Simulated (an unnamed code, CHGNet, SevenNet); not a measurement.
# Rock-salt ScN, lattice parameter a

Reference value: 4.501 Å (measured, room temperature, not corrected to a static lattice, sources range from 4.500 to 4.520; as tabulated in Ekuma et al. (2012), arXiv:1206.4277).

What do CHGNet 0.3.0, CHGNet-r²SCAN, SevenNet-l3i5, LDA, PBE, PBEsol, r²SCAN, HSE06, PBE0 give, and how far is each from the reference?


| level (code) | value (Å) | difference (%) |
|---|---|---|
| CHGNet 0.3.0 (CHGNet) | 4.523 | +0.49 |
| CHGNet-r²SCAN (CHGNet) | 4.513 | +0.27 |
| SevenNet-l3i5 (SevenNet) | 4.511 | +0.22 |
| LDA (unnamed code) | 4.428 | -1.62 |
| PBE (unnamed code) | 4.511 | +0.22 |
| PBEsol (unnamed code) | 4.466 | -0.78 |
| r²SCAN (unnamed code) | 4.498 | -0.07 |
| HSE06 (unnamed code) | 4.489 | -0.27 |
| PBE0 (unnamed code) | 4.489 | -0.27 |

The reference is not for a static lattice or low temperature, so close values are not ranked against it. Off by more than 1.25 % (a bound picked here): LDA (-1.62 %).

The measured value isn't corrected to a static lattice, so vibrations enter the comparison. A static lattice is as a rule a little smaller than the measured one.  Cutoffs and k meshes differ between the levels. The unnamed code's density-functional and Hartree–Fock values are scalar-relativistic unless marked +SOC, with PAW data made under PBE.

Machine-learned potentials (CHGNet 0.3.0, CHGNet-r²SCAN, SevenNet-l3i5) are trained on DFT data, which may include these solids.

Differences are worked out from the printed values.

The unnamed code is an electronic-structure program.
